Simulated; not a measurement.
# AlBH (quartet): one geometry, many settings at distance B1–H3 = 2.561 Å

What do other methods and options give for AlBH (quartet) at this geometry, and how long do they take?

Method: the settings change from run to run; program: unnamed code, Gaussian basis.

21 further runs of the same task are left out: 1 for a mislabelled method, 10 that didn't finish, 10 set aside as unsound or not needed.

## (1) The geometry

The geometry derives from a PBE0/def2-TZVP stationary point (not a proven minimum). One bond is set to the value named and the two fragments are kept rigid.

3 atoms, charge 0, spin multiplicity 4.

Atoms are counted from 1 here; the program's logs count them from 0.

Bond lengths: B1–Al2 1.941 Å.

## (2) CASCI(7,7)/6-31G

in.yaml reads:

```yaml
crystal:
  periodic: [false, false, false]
  atoms:
    - {symbol: B, position_ang: [0.000000, 0.000000, -0.206733]}
    - {symbol: Al, position_ang: [0.000000, 0.000000, -2.147533]}
    - {symbol: H, position_ang: [0.000000, 0.000000, 2.354267]}
basis:
  gaussian: {orbitals: 6-31G}
magnetization: {spin_polarized: false, initial_magnetization: 3}
correlation: {active_space: {window: {electrons: 7, orbitals: 7}, fixed_orbitals: true}}
```

Command:

```bash
dft run in.yaml --threads 1 --pin off --events-out ev --progress --plain --max-ram 2393MiB
```

Log:

```text
Functional definition: HF
  name "HF"
  cite "Fock, Z. Phys. 61, 126 (1930) doi:10.1007/BF01340294"
  parent pbe
  exchange = exact_x
  correlation = 0
296 factors; integrals over basis functions are off by at most 1.0e-4 eV
mean field evaluation 1: about -7261.0566 eV, gradient 5.6e0 eV
mean field evaluation 2: about -7261.0789 eV, gradient 5.7e0 eV
mean field evaluation 4: about -7262.0356 eV, gradient 1.8e0 eV
mean field evaluation 8: about -7262.1685 eV, gradient 8.9e-1 eV
mean field evaluation 16: about -7262.2050 eV, gradient 2.0e-6 eV
mean field evaluation 32: about -7262.2390 eV, gradient 2.5e-6 eV
mean field evaluation 64: about -7262.2088 eV, gradient 1.5e-1 eV
mean field evaluation 96: about -7260.7978 eV, gradient 8.4e0 eV
mean field evaluation 128: about -7257.9089 eV, gradient 7.6e0 eV
mean field evaluation 160: about -7262.2253 eV, gradient 5.3e-1 eV
mean field evaluation 192: about -7262.2062 eV, gradient 1.1e-1 eV
mean field evaluation 224: about -7262.2260 eV, gradient 3.3e-1 eV
mean field evaluation 256: about -7262.2135 eV, gradient 2.3e-6 eV
mean field -7262.23896886 eV, -266.8823595832 hartree, gradient 3.1e-6 eV, S^2 3.750000; 16 other end points of the search recorded, 0 dependent functions left out
reference -7262.23896886 eV, -266.8823595832 hartree; 11, 8 occupied and 13, 16 virtual orbitals, 296 factors
state -7263.05317923 eV, -266.9122812625 hartree
Total energy: -7263.05317923 eV, -266.9122812625 hartree
```

Run time: 0.66 s. Hardware: 1 thread of Arm Neoverse V1, shared host.

From the report: 220 determinants; active occupations 1.99, 1.78, 1.04, 0.98, 0.96, 0.22, 0.04.

## (3) CASSCF(5,4)/def2-SVP

Changes to in.yaml since step 2:

```diff
@@ -7,4 +7,4 @@
 basis:
-  gaussian: {orbitals: 6-31G}
+  gaussian: {orbitals: def2-SVP, point_charges: [{charge: 1.00, position_ang: [2.664, -0.932, -0.547]}]}
 magnetization: {spin_polarized: false, initial_magnetization: 3}
-correlation: {active_space: {window: {electrons: 7, orbitals: 7}, fixed_orbitals: true}}
+correlation: {active_space: {window: {electrons: 5, orbitals: 4}}}
```

Launched as before.

Log, shortened:

```text
Functional definition: HF
  name "HF"
  cite "Fock, Z. Phys. 61, 126 (1930) doi:10.1007/BF01340294"
  parent pbe
[...]
355 factors; integrals over basis functions are off by at most 9.1e-4 eV
[...]
mean field -7261.12230688 eV, -266.8413230125 hartree, gradient 3.3e-6 eV, S^2 3.750000; 12 other end points of the search recorded, 0 dependent functions left out
reference -7261.12230688 eV, -266.8413230125 hartree; 11, 8 occupied and 26, 29 virtual orbitals, 355 factors
state -7261.12230688 eV, -266.8413230125 hartree
Total energy: -7261.12230688 eV, -266.8413230125 hartree
```

It took 1.1 s on 1 thread of Arm Neoverse V1, shared host.

From the report: 4 determinants; active occupations 2.00, 1.00, 1.00, 1.00. With so small a space the active step adds no correlation: the energy is the mean field's.

## (4) HF/STO-3G

in.yaml reads:

```yaml
crystal:
  periodic: [false, false, false]
  atoms:
    - {symbol: B, position_ang: [0.000000, 0.000000, -0.206733]}
    - {symbol: Al, position_ang: [0.000000, 0.000000, -2.147533]}
    - {symbol: H, position_ang: [0.000000, 0.000000, 2.354267]}
basis:
  gaussian: {orbitals: STO-3G}
magnetization: {spin_polarized: false, initial_magnetization: 3}
hamiltonian: {xc: hf}
accuracy: high
output: {orbitals: {seedname: orbitals}}
```

Launched as before.

Log:

```text
Functional definition: HF
  name "HF"
  cite "Fock, Z. Phys. 61, 126 (1930) doi:10.1007/BF01340294"
  parent pbe
  exchange = exact_x
  correlation = 0
241 factors; integrals over basis functions are off by at most 1.0e-8 eV
mean field evaluation 1: about -7169.2012 eV, gradient 1.4e1 eV
mean field evaluation 2: about -7169.2175 eV, gradient 1.4e1 eV
mean field evaluation 4: about -7171.5695 eV, gradient 3.2e0 eV
mean field evaluation 8: about -7171.8451 eV, gradient 8.4e-1 eV
mean field evaluation 16: about -7171.9338 eV, gradient 5.8e-1 eV
mean field evaluation 32: about -7169.2012 eV, gradient 1.4e1 eV
mean field evaluation 64: about -7166.2208 eV, gradient 5.6e0 eV
mean field evaluation 96: about -7171.8629 eV, gradient 6.7e-2 eV
mean field -7172.54998248 eV, -263.5863501273 hartree, gradient 9.6e-9 eV, S^2 3.750000; 5 other end points of the search recorded, 0 dependent functions left out
reference -7172.54998248 eV, -263.5863501273 hartree; 11, 8 occupied and 4, 7 virtual orbitals, 241 factors
Total energy: -7172.54998248 eV, -263.5863501273 hartree
```

Wall time 0.15 s (1 thread of Arm Neoverse V1, shared host).

## (5) MP2 on UHF/6-31G

in.yaml reads:

```yaml
crystal:
  periodic: [false, false, false]
  atoms:
    - {symbol: B, position_ang: [0.000000, 0.000000, -0.206733]}
    - {symbol: Al, position_ang: [0.000000, 0.000000, -2.147533]}
    - {symbol: H, position_ang: [0.000000, 0.000000, 2.354267]}
basis:
  gaussian: {orbitals: 6-31G}
magnetization: {spin_polarized: true, initial_magnetization: 3}
correlation: {method: mp2, electrons: outside_noble_gas}
```

The command is unchanged.

Log, shortened:

```text
Functional definition: HF
  name "HF"
  cite "Fock, Z. Phys. 61, 126 (1930) doi:10.1007/BF01340294"
  parent pbe
[...]
296 factors; integrals over basis functions are off by at most 1.0e-4 eV
[...]
mean field -7262.87360205 eV, -266.9056819228 hartree, gradient 6.8e-6 eV, S^2 4.634561; 17 other end points of the search recorded, 0 dependent functions left out
6 core orbitals not correlated: weight in the atoms' cores, before any rotation towards them, 1.000 or more for the frozen orbitals, at most 0.000 for the correlated occupied ones
reference -7262.87360205 eV, -266.9056819228 hartree; 5, 2 occupied and 13, 16 virtual orbitals, 296 factors
second order -1.34184692 eV of doubles, -0.00000000 eV of singles
Total energy: -7264.21544897 eV, -266.9549938875 hartree
```

It took 0.63 s on 1 thread of Arm Neoverse V1, shared host.

From the report: ⟨S²⟩ of the determinant 4.635 (pure quartet: 3.75). The determinant is far from a pure spin state, so its energy mixes those of several spin states (harmless only where they are near-degenerate, as at dissociation).

## (6) CCSDT on UHF/6-31G

Changes to in.yaml since step 5:

```diff
@@ -7,4 +7,4 @@
 basis:
-  gaussian: {orbitals: 6-31G}
+  gaussian: {orbitals: 6-31G, point_charges: [{charge: -1.00, position_ang: [3.994, -0.140, -0.711]}]}
 magnetization: {spin_polarized: true, initial_magnetization: 3}
-correlation: {method: mp2, electrons: outside_noble_gas}
+correlation: {method: ccsdt, electrons: valence}
```

Same command.

Log, shortened:

```text
Functional definition: HF
  name "HF"
  cite "Fock, Z. Phys. 61, 126 (1930) doi:10.1007/BF01340294"
  parent pbe
[...]
496 factors; integrals over basis functions are off by at most 1.8e-7 eV
[...]
mean field -7262.95758584 eV, -266.9087682701 hartree, gradient 2.8e-6 eV, S^2 4.171401; 25 other end points of the search recorded, 0 dependent functions left out
determinant -7262.95758584 eV, -266.9087682701 hartree, with singles and doubles -7265.00852751 eV, -266.9841389863 hartree
determinant -7262.94100112 eV, -266.9081587929 hartree, with singles and doubles -7264.82683137 eV, -266.9774617764 hartree
determinant -7262.66171150 eV, -266.8978950887 hartree, with singles and doubles -7264.80123065 eV, -266.9765209672 hartree
determinant -7262.59355757 eV, -266.8953904779 hartree, with singles and doubles -7265.11599554 eV, -266.9880883636 hartree
[...]
determinant -7262.66171150 eV, -266.8978950887 hartree, with singles and doubles -7265.11719043 eV, -266.9881322750 hartree
determinant -7262.59355757 eV, -266.8953904779 hartree, with singles and doubles -7265.18667511 eV, -266.9906857901 hartree
determinant -7262.48722634 eV, -266.8914828773 hartree, with singles and doubles -7265.20999882 eV, -266.9915429203 hartree
determinant -7262.27435715 eV, -266.8836600790 hartree, with singles and doubles -7265.19771381 eV, -266.9910914546 hartree
[...]
6 core orbitals not correlated: weight in the atoms' cores, before any rotation towards them, 1.000 or more for the frozen orbitals, at most 0.000 for the correlated occupied ones
reference -7262.59355757 eV, -266.8953904779 hartree; 5, 2 occupied and 13, 16 virtual orbitals, 496 factors
second order -1.51378201 eV of doubles, -0.00000000 eV of singles
cycle   1  -1.87764638 eV  change   -3.6e-1 eV  update   9.5e-2
[...]
cycle  39  -2.86858727 eV  change   -2.7e-8 eV  update   5.4e-7
Total energy: -7265.46214483 eV, -267.0008091155 hartree
```

It took 5.5 s on 1 thread of Arm Neoverse V1, shared host.

From the report: ⟨S²⟩ of the determinant 4.424 (pure quartet: 3.75); correlation -2.8686 eV; T1 0.126; largest double amplitude 0.24. The determinant is far from a pure spin state, so its energy mixes those of several spin states (harmless only where they are near-degenerate, as at dissociation).

## (7) CASCI(5,5)/6-31G

in.yaml reads:

```yaml
crystal:
  periodic: [false, false, false]
  atoms:
    - {symbol: B, position_ang: [0.000000, 0.000000, -0.206733]}
    - {symbol: Al, position_ang: [0.000000, 0.000000, -2.147533]}
    - {symbol: H, position_ang: [0.000000, 0.000000, 2.354267]}
basis:
  gaussian: {orbitals: 6-31G}
magnetization: {spin_polarized: false, initial_magnetization: 3}
correlation: {active_space: {window: {electrons: 5, orbitals: 5}, fixed_orbitals: true}}
accuracy: high
output: {forces: true}
```

The command is unchanged.

Log, shortened:

```text
Functional definition: HF
  name "HF"
  cite "Fock, Z. Phys. 61, 126 (1930) doi:10.1007/BF01340294"
  parent pbe
[...]
521 factors; integrals over basis functions are off by at most 3.7e-9 eV
[...]
mean field -7262.23907542 eV, -266.8823634993 hartree, gradient 5.0e-8 eV, S^2 3.750000; 16 other end points of the search recorded, 0 dependent functions left out
reference -7262.23907542 eV, -266.8823634993 hartree; 11, 8 occupied and 13, 16 virtual orbitals, 521 factors
state -7262.62425910 eV, -266.8965187384 hartree
[...]
WARN: the results are in doubt because the forces break the atoms' symmetry
Total energy: -7262.62425910 eV, -266.8965187384 hartree
Atom 0 at     0.000000     0.000000    -0.206733 Å, force     0.186031    -0.000000     1.862613 eV/Å
Atom 1 at     0.000000     0.000000    -2.147533 Å, force    -0.105830    -0.000000    -1.447245 eV/Å
Atom 2 at     0.000000     0.000000     2.354267 Å, force    -0.080201     0.000000    -0.415367 eV/Å
Dipole moment:    -0.254927     0.000000    -0.338285 e Å
In doubt: the forces break the atoms' symmetry
```

It took 1.1 s on 1 thread of Arm Neoverse V1, shared host.

From the report: 17 determinants; active occupations 1.82, 1.04, 1.00, 0.96, 0.19. The program marks this result as in doubt; its last lines say why.

## (8) MRCISD+Q(7,7)/STO-3G

in.yaml reads:

```yaml
crystal:
  periodic: [false, false, false]
  atoms:
    - {symbol: B, position_ang: [0.000000, 0.000000, -0.206733]}
    - {symbol: Al, position_ang: [0.000000, 0.000000, -2.147533]}
    - {symbol: H, position_ang: [0.000000, 0.000000, 2.354267]}
basis:
  gaussian: {orbitals: STO-3G, fitting: {mean_field: def2-universal-jkfit}, point_charges: [{charge: -0.50, position_ang: [3.443, 0.250, -0.183]}]}
magnetization: {spin_polarized: false, initial_magnetization: 3}
correlation: {method: fic_mrcisd_q, electrons: outside_noble_gas, active_space: {window: {electrons: 7, orbitals: 7}}}
accuracy: high
```

Same command.

Log, shortened:

```text
Functional definition: HF
  name "HF"
  cite "Fock, Z. Phys. 61, 126 (1930) doi:10.1007/BF01340294"
  parent pbe
[...]
221 factors; integrals over basis functions are off by at most 7.4e-3 eV
[...]
mean field -7172.64869984 eV, -263.5899779233 hartree, gradient 2.8e-8 eV, S^2 3.750000; 14 other end points of the search recorded, 0 dependent functions left out
reference -7172.64869984 eV, -263.5899779233 hartree; 11, 8 occupied and 4, 7 virtual orbitals, 221 factors
state -7173.64500119 eV, -263.6265913224 hartree
contracted CI cycle   1: correlation 0.00000000 eV, 0.0000000000 hartree, residual 3.65e0 eV
contracted CI cycle   2: correlation -0.66212485 eV, -0.0243326394 hartree, residual 1.00e0 eV
contracted CI cycle   3: correlation -0.70899337 eV, -0.0260550260 hartree, residual 4.40e-1 eV
contracted CI cycle   4: correlation -0.71684799 eV, -0.0263436776 hartree, residual 2.08e-1 eV
[...]
contracted CI cycle  10: correlation -0.82091438 eV, -0.0301680469 hartree, residual 5.13e-3 eV
contracted CI cycle  11: correlation -0.82091595 eV, -0.0301681045 hartree, residual 2.38e-3 eV
contracted CI cycle  12: correlation -0.82091621 eV, -0.0301681143 hartree, residual 1.01e-3 eV
contracted CI cycle  13: correlation -0.82091626 eV, -0.0301681162 hartree, residual 5.33e-4 eV
contracted CI cycle  14: correlation -0.82091627 eV, -0.0301681167 hartree, residual 1.64e-4 eV
contracted CI cycle  15: correlation -0.82091628 eV, -0.0301681167 hartree, residual 5.25e-5 eV
contracted CI cycle  16: correlation -0.82091628 eV, -0.0301681167 hartree, residual 2.28e-5 eV
contracted CI cycle  17: correlation -0.82091628 eV, -0.0301681167 hartree, residual 9.52e-6 eV
state -7173.52069387 eV, -263.6220231128 hartree; corrected -7174.37460385 eV, -263.6534037258 hartree
state -7173.64500119 eV, -263.6265913224 hartree; corrected -7174.43951885 eV, -263.6557893078 hartree
[...]
Total energy: -7174.43951885 eV, -263.6557893078 hartree
```

Wall time 2.6 s (1 thread of Arm Neoverse V1, shared host).

From the report: 441 determinants; active occupations 1.98, 1.94, 1.02, 1.00, 0.98, 0.06, 0.02.

## (9) CCSDT(Q)/B on ROHF/6-31G

in.yaml reads:

```yaml
crystal:
  periodic: [false, false, false]
  atoms:
    - {symbol: B, position_ang: [0.000000, 0.000000, -0.206733]}
    - {symbol: Al, position_ang: [0.000000, 0.000000, -2.147533]}
    - {symbol: H, position_ang: [0.000000, 0.000000, 2.354267]}
basis:
  gaussian: {orbitals: 6-31G}
magnetization: {spin_polarized: false, initial_magnetization: 3}
correlation: {method: ccsdt_q_b, electrons: outside_noble_gas}
```

The command is unchanged.

Log, shortened:

```text
Functional definition: HF
  name "HF"
  cite "Fock, Z. Phys. 61, 126 (1930) doi:10.1007/BF01340294"
  parent pbe
[...]
496 factors; integrals over basis functions are off by at most 1.8e-7 eV
[...]
mean field -7262.23907541 eV, -266.8823634988 hartree, gradient 3.3e-6 eV, S^2 3.750000; 20 other end points of the search recorded, 0 dependent functions left out
[...]
determinant -7262.23907541 eV, -266.8823634988 hartree, with singles and doubles -7264.75229031 eV, -266.9747224429 hartree
determinant -7262.21355976 eV, -266.8814258162 hartree, with singles and doubles -7264.33354781 eV, -266.9593339398 hartree
determinant -7262.20514809 eV, -266.8811166928 hartree, with singles and doubles -7265.06547530 eV, -266.9862317790 hartree
determinant -7261.00505521 eV, -266.8370140929 hartree, with singles and doubles -7264.94169782 eV, -266.9816830405 hartree
[...]
determinant -7261.89105599 eV, -266.8695740209 hartree, with singles and doubles -7265.01515214 eV, -266.9843824370 hartree
determinant -7261.89105599 eV, -266.8695740209 hartree, with singles and doubles -7265.06489105 eV, -266.9862103082 hartree
unrestricted determinant -7262.87368794 eV, -266.9056850793 hartree, S^2 4.6346
6 core orbitals not correlated: weight in the atoms' cores, before any rotation towards them, 1.000 or more for the frozen orbitals, at most 0.000 for the correlated occupied ones
reference -7260.92520708 eV, -266.8340797283 hartree; 5, 2 occupied and 13, 16 virtual orbitals, 496 factors
second order -2.70122560 eV of doubles, -0.13576876 eV of singles
cycle   1  -3.28171633 eV  change   -6.9e-1 eV  update   1.4e-1
[...]
cycle  30  -4.43378581 eV  change    1.5e-7 eV  update   5.3e-7
perturbative correction -0.02652586 eV, -0.0009748075 hartree
WARN: these amplitudes may be one of several solutions (largest doubles amplitude 0.37, level shift 1.26 eV)
Total energy: -7265.38551875 eV, -266.9979931589 hartree
```

Wall time 6 s (1 thread of Arm Neoverse V1, shared host).

From the report: correlation -4.4603 eV; T1 0.080; largest double amplitude 0.37. The report flags that the cluster equations may have other roots.

## (10) CCSDT(Q) on ROHF/def2-SVP

Changes to in.yaml since step 9:

```diff
@@ -7,4 +7,5 @@
 basis:
-  gaussian: {orbitals: 6-31G}
+  gaussian: {orbitals: def2-SVP, point_charges: [{charge: -0.50, position_ang: [3.918, -0.930, -0.128]}]}
 magnetization: {spin_polarized: false, initial_magnetization: 3}
-correlation: {method: ccsdt_q_b, electrons: outside_noble_gas}
+hamiltonian: {pseudopotentials: {relativity: none}}
+correlation: {method: ccsdt_q, electrons: valence, diis_vectors: 1}
```

Same command.

Log, shortened:

```text
Functional definition: HF
  name "HF"
  cite "Fock, Z. Phys. 61, 126 (1930) doi:10.1007/BF01340294"
  parent pbe
[...]
591 factors; integrals over basis functions are off by at most 2.4e-7 eV
[...]
mean field -7260.50230028 eV, -266.8185381902 hartree, gradient 1.8e-6 eV, S^2 3.750000; 23 other end points of the search recorded, 0 dependent functions left out
[...]
determinant -7260.50230028 eV, -266.8185381902 hartree, with singles and doubles -7263.72696236 eV, -266.9370423359 hartree
determinant -7260.34419152 eV, -266.8127278002 hartree, with singles and doubles -7263.47021909 eV, -266.9276071945 hartree
determinant -7260.26580586 eV, -266.8098471805 hartree, with singles and doubles -7263.92161592 eV, -266.9441957221 hartree
determinant -7259.17799408 eV, -266.7698708349 hartree, with singles and doubles -7263.76255119 eV, -266.9383502013 hartree
[...]
determinant -7259.12040279 eV, -266.7677543939 hartree, with singles and doubles -7263.90835301 eV, -266.9437083193 hartree
[...]
determinant -7260.21620710 eV, -266.8080244595 hartree, with singles and doubles -7263.89807431 eV, -266.9433305840 hartree
determinant -7260.21620710 eV, -266.8080244595 hartree, with singles and doubles -7263.98598308 eV, -266.9465611716 hartree
unrestricted determinant -7260.87676362 eV, -266.8322994638 hartree, S^2 4.6259
6 core orbitals not correlated: weight in the atoms' cores, before any rotation towards them, 1.000 or more for the frozen orbitals, at most 0.000 for the correlated occupied ones
reference -7259.17799408 eV, -266.7698708349 hartree; 5, 2 occupied and 26, 29 virtual orbitals, 591 factors
second order -3.32034158 eV of doubles, -0.04210839 eV of singles
cycle   1  -3.88134485 eV  change   -5.2e-1 eV  update   1.5e-1
[...]
cycle  57  -5.17674939 eV  change   -3.4e-8 eV  update   1.9e-7
perturbative correction -0.05531052 eV, -0.0020326240 hartree
Total energy: -7264.41005399 eV, -266.9621454900 hartree
```

It took 56 s on 1 thread of Arm Neoverse V1, shared host.

From the report: correlation -5.2321 eV; T1 0.148; largest double amplitude 0.35.

## (11) All runs side by side

Where basis and cores are those of an earlier FCI/6-31G run (-7265.3917 eV), and the state is the same kind, the miss against it is given. † marks a result that the program doubts.

| level | correlated | functions | energy (eV) | from FCI (meV) | time |
| --- | --- | --- | --- | --- | --- |
| CASCI(7,7)/6-31G |  | 24 | -7263.0532 | 2338.5 | 0.66 s |
| CASSCF(5,4)/def2-SVP (beside a point charge) |  | 37 | -7261.1223 |  | 1.1 s |
| HF/STO-3G |  | 15 | -7172.5500 |  | 0.15 s |
| MP2 on UHF/6-31G | outside noble gas | 24 | -7264.2154 | 1176.3 | 0.63 s |
| CCSDT on UHF/6-31G (beside a point charge) | valence | 24 | -7265.4621 |  | 5.5 s |
| CASCI(5,5)/6-31G † |  | 24 | -7262.6243 | 2767.5 | 1.1 s |
| MRCISD+Q(7,7)/STO-3G (beside a point charge) | outside noble gas | 15 | -7174.4395 |  | 2.6 s |
| CCSDT(Q)/B on ROHF/6-31G † | outside noble gas | 24 | -7265.3855 | 6.2 | 6 s |
| CCSDT(Q) on ROHF/def2-SVP (beside a point charge) | valence | 37 | -7264.4101 |  | 56 s |

## (12) Results

```
quantity                                                    value
    runs                                                        9
quickest                                        HF/STO-3G, 0.15 s
 slowest  CCSDT(Q) on ROHF/def2-SVP (beside a point charge), 56 s
```

Total energies in different bases, with other cores or another treatment of relativity can't be set against each other. CCSDT(Q) on ROHF/def2-SVP (beside a point charge) took 370 times as long as HF/STO-3G; the jobs differ in more than the method. Among the correlated runs with a miss given, it spans +6 to +1176 meV. Hartree-Fock, CASSCF and CASCI lack dynamic correlation by design.
